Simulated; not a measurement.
# C₂H₆Si (SMILES C=C[SiH3]): one structure at several levels

The atoms stand at a structure displaced at random from a GFN2-xTB minimum. How far do the functionals agree with CCSD(T) there?

The runs use an electronic-structure code, Gaussian basis; single points in def2-TZVPP.

Cores are frozen in the correlated methods.

## (1) The starting structure

9 atoms, charge 0, spin multiplicity 1.

Atoms are counted from 1 here; the program's logs count them from 0.

Bond lengths: C1–C2 1.386 Å, C1–H4 0.979 Å, C1–H5 1.140 Å, C2–Si3 1.739 Å, C2–H6 1.195 Å, Si3–H7 1.540 Å, Si3–H8 1.407 Å, Si3–H9 1.393 Å. Angles: C2–C1–H4 120.5°, C2–C1–H5 115.3°, H4–C1–H5 122.8°, C1–C2–Si3 123.5°, C1–C2–H6 120.2°, Si3–C2–H6 116.2°, C2–Si3–H7 116.7°, C2–Si3–H8 113.9°, C2–Si3–H9 111.9°, H7–Si3–H8 101.6°, H7–Si3–H9 107.0°, H8–Si3–H9 104.5°.

Coordinates:

```csv
atom,x (Å),y (Å),z (Å)
C1,-0.7347,0.8289,-1.1017
C2,-0.0767,0.6782,0.1086
Si3,0.5499,-0.8413,0.6776
H4,-0.7904,0.0825,-1.7327
H5,-0.9807,1.9034,-1.3926
H6,0.1509,1.6316,0.7928
H7,2.0783,-0.9423,0.8367
H8,0.2828,-1.9253,-0.1795
H9,-0.0131,-1.2125,1.8969
```

## (2) CCSD(T)/def2-TZVPP

File run/in.yaml:

```yaml
crystal:
  periodic: [false, false, false]
  atoms:
    - {symbol: C, position_ang: [-0.734700, 0.828900, -1.101700]}
    - {symbol: C, position_ang: [-0.076700, 0.678200, 0.108600]}
    - {symbol: Si, position_ang: [0.549900, -0.841300, 0.677600]}
    - {symbol: H, position_ang: [-0.790400, 0.082500, -1.732700]}
    - {symbol: H, position_ang: [-0.980700, 1.903400, -1.392600]}
    - {symbol: H, position_ang: [0.150900, 1.631600, 0.792800]}
    - {symbol: H, position_ang: [2.078300, -0.942300, 0.836700]}
    - {symbol: H, position_ang: [0.282800, -1.925300, -0.179500]}
    - {symbol: H, position_ang: [-0.013100, -1.212500, 1.896900]}
basis:
  gaussian: {orbitals: def2-TZVPP}
correlation: {method: ccsd_t}
output: {forces: true}
```

The command line of these runs was not kept.

Standard output (excerpt; [...] marks lines left out):

```text
Functional definition: HF
  name "HF"
  cite "Fock, Z. Phys. 61, 126 (1930) doi:10.1007/BF01340294"
  parent pbe
[...]
1072 factors; integrals over basis functions are off by at most 1.1e-3 eV
[...]
mean field -10017.43855783 eV, -368.1340769366 hartree, gradient 3.0e-6 eV, S^2 0.000000; 0 other end points of the search recorded, 0 dependent functions left out; unrestricted orbitals would lower it
7 core orbitals not correlated: weight in the atoms' cores, before any rotation towards them, 1.000 or more for the frozen orbitals, at most 0.000 for the correlated occupied ones
reference -10017.43855783 eV, -368.1340769366 hartree; 9, 9 occupied and 172, 172 virtual orbitals, 1072 factors
second order -12.54248562 eV of doubles, -0.00000000 eV of singles
cycle   1  -13.19929149 eV  change   -6.6e-1 eV  update   8.4e-2
[...]
cycle  10  -13.68400613 eV  change    6.8e-6 eV  update   5.4e-6
perturbative correction -0.57657333 eV, -0.0211886790 hartree
[...]
working
Total energy: -10031.69913728 eV, -368.6581435653 hartree
Atom 0 at    -0.734700     0.828900    -1.101700 Å, force     1.711840     5.804289     4.799313 eV/Å
Atom 1 at    -0.076700     0.678200     0.108600 Å, force    -1.091605     4.496601    -1.086874 eV/Å
Atom 2 at     0.549900    -0.841300     0.677600 Å, force     2.995625    -1.914048     0.541275 eV/Å
Atom 3 at    -0.790400     0.082500    -1.732700 Å, force    -0.714322    -3.699032    -3.226339 eV/Å
Atom 4 at    -0.980700     1.903400    -1.392600 Å, force    -0.045649    -1.766053     0.044485 eV/Å
Atom 5 at     0.150900     1.631600     0.792800 Å, force    -0.810251    -1.943763    -1.680237 eV/Å
Atom 6 at     2.078300    -0.942300     0.836700 Å, force    -0.782310     0.449417     0.000562 eV/Å
Atom 7 at     0.282800    -1.925300    -0.179500 Å, force    -0.525050    -1.079683    -1.276004 eV/Å
Atom 8 at    -0.013100    -1.212500     1.896900 Å, force    -0.738278    -0.347728     1.883819 eV/Å
Dipole moment:    -0.095200     0.213467    -0.124925 e Å
```

Run time: 75 s. Hardware: 4 threads, shared host; peak memory 3.8 GiB.

## (3) PBE0-D4/def2-TZVPP

run/in.yaml: that of step 2 with these lines changed.

```diff
@@ -14,3 +14,3 @@
   gaussian: {orbitals: def2-TZVPP}
-correlation: {method: ccsd_t}
-output: {forces: true}
+hamiltonian: {xc: pbe0, dispersion: d4}
+output: {forces: true, orbitals: {seedname: orbitals}}
```

The log in run was not kept; the run's report gives a total energy of -10042.615047 eV.

Wall time 1.6 s (4 threads, shared host); peak memory 0.37 GiB.

## (4) wB97M-V/def2-TZVPP

run/in.yaml: that of step 3 with these lines changed.

```diff
@@ -14,3 +14,3 @@
   gaussian: {orbitals: def2-TZVPP}
-hamiltonian: {xc: pbe0, dispersion: d4}
-output: {forces: true, orbitals: {seedname: orbitals}}
+hamiltonian: {xc: {name: wB97M-V}}
+output: {forces: true}
```

Standard output (excerpt; [...] marks lines left out):

```text
Functional definition: wB97M-V
  name "wB97M-V"
  cite "Mardirossian & Head-Gordon, J. Chem. Phys. 144, 214110 (2016) doi:10.1063/1.4952647"
  cite "Becke, J. Chem. Phys. 107, 8554 (1997) doi:10.1063/1.475007"
  cite "Vydrov & Van Voorhis, J. Chem. Phys. 133, 244103 (2010) doi:10.1063/1.3521275"
  # Of w^i u^j: cxij and so on, Table III.
[...]
  gx(w, u) = 1 - cx + cx01*u + cx10*w
  gss(w, u) = css00 + css04*u^4 + css10*w + css20*w^2 + css43*w^4*u^3
  gos(w, u) = cos00 + cos10*w + (cos20 + cos21*u)*w^2 + (cos60 + cos61*u)*w^6
[...]
      + integral(e_c_pw_mod_opposite_spin*gos(b97_w_opposite, b97_u_opposite)) + vv10(b, c)
1005 factors; their error is unknown
256 factors; integrals over basis functions are off by at most 1.3e-5 eV
[...]
Total energy: -10046.66245489 eV, -369.2080353448 hartree
Atom 0 at    -0.734700     0.828900    -1.101700 Å, force     2.168713     5.670032     5.488590 eV/Å
Atom 1 at    -0.076700     0.678200     0.108600 Å, force    -1.445129     4.479838    -1.756267 eV/Å
Atom 2 at     0.549900    -0.841300     0.677600 Å, force     2.906584    -1.789637     0.470402 eV/Å
Atom 3 at    -0.790400     0.082500    -1.732700 Å, force    -0.721858    -3.649461    -3.157221 eV/Å
Atom 4 at    -0.980700     1.903400    -1.392600 Å, force    -0.037904    -1.817102     0.089821 eV/Å
Atom 5 at     0.150900     1.631600     0.792800 Å, force    -0.818604    -2.001287    -1.714531 eV/Å
Atom 6 at     2.078300    -0.942300     0.836700 Å, force    -0.846203     0.450053    -0.006859 eV/Å
Atom 7 at     0.282800    -1.925300    -0.179500 Å, force    -0.502921    -1.018721    -1.218122 eV/Å
Atom 8 at    -0.013100    -1.212500     1.896900 Å, force    -0.702679    -0.323714     1.804187 eV/Å
Dipole moment:    -0.100862     0.219484    -0.130926 e Å
```

It took 3.7 s on 4 threads, shared host; peak memory 0.49 GiB.

## (5) r2SCAN-D4/def2-TZVPP

run/in.yaml: that of step 4 with these lines changed.

```diff
@@ -14,3 +14,3 @@
   gaussian: {orbitals: def2-TZVPP}
-hamiltonian: {xc: {name: wB97M-V}}
+hamiltonian: {xc: r2scan, dispersion: d4}
 output: {forces: true}
```

The log in run was not kept; the run's report gives a total energy of -10046.526788 eV.

It took 1.7 s on 4 threads, shared host; peak memory 0.21 GiB.

## (6) PBE-D4/def2-TZVPP

run/in.yaml: that of step 5 with these lines changed.

```diff
@@ -14,3 +14,3 @@
   gaussian: {orbitals: def2-TZVPP}
-hamiltonian: {xc: r2scan, dispersion: d4}
+hamiltonian: {xc: pbe, dispersion: d4}
 output: {forces: true}
```

The log in run was not kept; the run's report gives a total energy of -10041.487800 eV.

Run time: 1.1 s. Hardware: 4 threads, shared host; peak memory 0.2 GiB.

## (7) LC-wPBE/def2-TZVPP

run/in.yaml: that of step 6 with these lines changed.

```diff
@@ -14,3 +14,3 @@
   gaussian: {orbitals: def2-TZVPP}
-hamiltonian: {xc: pbe, dispersion: d4}
+hamiltonian: {xc: {name: LC-wPBE}}
 output: {forces: true}
```

The log in run was not kept; the run's report gives a total energy of -10044.643492 eV.

Wall time 1.6 s (4 threads, shared host); peak memory 0.25 GiB.

## (8) SPW92/def2-TZVPP

run/in.yaml: that of step 7 with these lines changed.

```diff
@@ -14,3 +14,3 @@
   gaussian: {orbitals: def2-TZVPP}
-hamiltonian: {xc: {name: LC-wPBE}}
+hamiltonian: {xc: lda}
 output: {forces: true}
```

The log in run was not kept; the run's report gives a total energy of -9995.917258 eV.

Run time: 0.9 s. Hardware: 4 threads, shared host; peak memory 0.18 GiB.

## (9) The levels compared

```csv
method,RMS force component (eV/Å),RMS error against CCSD(T) (eV/Å),angle to CCSD(T) forces (°),dipole (D)
CCSD(T),2.263,reference,reference,1.27
PBE0-D4,2.327,0.223,5.3,1.28
wB97M-V,2.328,0.223,5.3,1.32
r2SCAN-D4,2.270,0.170,4.3,1.26
PBE-D4,2.249,0.190,4.8,1.21
LC-wPBE,2.410,0.324,7.1,1.31
SPW92,2.276,0.345,8.7,1.16
```

Energy less the free neutral atoms in their ground states at the same level (atoms from separate runs):

Differences are taken before rounding.

```csv
method,rung,energy less atoms (kcal/mol),from CCSD(T) (kcal/mol)
SPW92,LDA,-840.5,-106.6
PBE-D4,GGA,-756.4,-22.5
r2SCAN-D4,meta-GGA,-750.7,-16.9
PBE0-D4,hybrid,-748.5,-14.6
LC-wPBE,range-separated hybrid,-742.7,-8.8
wB97M-V,range-separated hybrid,-751.8,-17.9
Hartree-Fock,wavefunction,-564.4,+169.5
MP2,wavefunction,-735.5,-1.6
CCSD,wavefunction,-724.7,+9.2
CCSD(T),wavefunction,-733.9,0
```

What each level took, beside its miss in the forces (shared host):

```csv
method,time,RMS force error (eV/Å)
CCSD(T),75 s,0
PBE0-D4,1.6 s,0.223
wB97M-V,3.7 s,0.223
r2SCAN-D4,1.7 s,0.170
PBE-D4,1.1 s,0.190
LC-wPBE,1.6 s,0.324
SPW92,0.9 s,0.345
```

## (10) Outcome

```
                                  quantity                                                                                         value
energy less free atoms, CCSD(T)/def2-TZVPP                                                                               -733.9 kcal/mol
                       RMS force component                                                          2.249 to 2.410 eV/Å over the methods
                           RMS force error  PBE0-D4 0.223, wB97M-V 0.223, r2SCAN-D4 0.170, PBE-D4 0.190, LC-wPBE 0.324, SPW92 0.345 eV/Å
                    HOMO and LUMO, PBE0-D4                                                                            -7.95 and -1.09 eV
                             T1 diagnostic                                                                                         0.012
```

What this shows: Against CCSD(T) the functionals' energies less atoms differ by -106.6 to -8.8 kcal/mol, PBE-D4 by -22.5 kcal/mol. A larger basis would deepen the CCSD(T) value, while the functionals are nearly converged already, so the order here is not reliable. For forces r2SCAN-D4 does best and SPW92 worst. Frozen-core CCSD(T) forces in triple zeta carry basis errors of their own, and this is one geometry, so small gaps rank nothing. The restricted Hartree–Fock reference is unstable towards an unrestricted one at one or more of these structures.
